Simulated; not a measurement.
## Property card for Sr3BiN

Sr$_{3}$BiN:
Space group Pm-3m (No. 221); a = b = c = 5.171 Å, α = β = γ = 90.00°

| atom | site | symmetry | x | y | z |
|---|---|---|---|---|---|
| Sr | 3c | 4/mm.m | 0.0000 | 0.5000 | 0.5000 |
| Bi | 1a | m-3m | 0.0000 | 0.0000 | 0.0000 |
| N | 1b | m-3m | 0.5000 | 0.5000 | 0.5000 |

Space group Pm-3m (No. 221), anti-perovskite; conventional cell a = b = c = 5.1712 Å, α = β = γ = 90.00°.

Method: plane-wave PAW PBEsol. Geometry: relaxed at this level of theory. Other levels are named where they apply.

**Cell and energy**

```json
{
 "volume_per_atom": "27.66 Å³",
 "density": "5.83 g/cm³",
 "Formation energy from the elements (no fitted shifts)": "-0.95 eV/atom"
}
```

**Electronic structure**

```json
{
 "band_gap": "0.20 eV (direct)",
 "valence_band_maximum": "at Γ",
 "conduction_band_minimum": "at Γ",
 "Electron effective mass, band 1 of 2 at the edge": "0.68 along [100], 0.21 along [110], 0.13 along [111] (mₑ)",
 "Electron effective mass, band 2 of 2 at the edge": "0.070 along [100], 0.090 along [110], 0.13 along [111] (mₑ)",
 "Hole effective mass, band 1 of 3 at the edge": "0.36 along [100], 0.36 along [110], 0.18 along [111] (mₑ)",
 "Hole effective mass, band 2 of 3 at the edge": "0.36 along [100], 0.15 along [110], 0.18 along [111] (mₑ)",
 "Hole effective mass, band 3 of 3 at the edge": "0.046 along [100], 0.056 along [110], 0.061 along [111] (mₑ)",
 "HSE06 gap on the PBEsol cell": "0.91 eV",
 "Gap with spin–orbit coupling": "none (metallic)"
}
```

**Mechanics**

```json
{
  "Bulk modulus (Birch–Murnaghan fit)": "47.7 GPa",
  "Pressure derivative B′": "4.3",
  "Elastic constants (relaxed ions, GPa)": "C11 = 104, C12 = 19.8, C44 = 38.6",
  "mechanical_stability": "stable (all eigenvalues of C positive)",
  "hill_bulk_and_shear_moduli": "47.8 and 39.9 GPa",
  "Young's modulus": "93.6 GPa",
  "Poisson's ratio": "0.17",
  "debye_temperature_from_the_elastic_constants": "283 K"
}
```

**Phonons**

```json
{
  "Highest zone-centre frequency (without LO–TO term)": "226 cm⁻¹",
  "zone_centre_stability": "no imaginary mode at Γ"
}
```

Measured values beside these (the calculation is for a static lattice, so differences also hold thermal and zero-point effects unless the basis says static lattice):

| quantity | measured | PBEsol | basis and source |
|---|---|---|---|
| gap (eV) | 0.89 | 0.20 (0.00 with spin–orbit coupling); HSE06 0.91 | optical gap; temperature not stated; phase assumed; as given in Frank Gäbler, Martin Kirchner, Walter Schnelle et al., Zeitschrift für anorganische und allgemeine Chemie (2004), doi:10.1002/zaac.200400256 |

The first step of the workflow began from a Materials Project structure, measured or hypothetical; the Crystallography Open Database copy checked does not list it. Whether it is the stable phase at ambient conditions was not checked. Symmetry was held in the PBEsol relaxation. The references are the lowest solids computed at this level, not always the standard phases (solids in place of the gases). Scalar-relativistic: spin–orbit coupling is off unless named, which matters more the heavier the elements.

Potentials: the later of the program's two PAW sets.
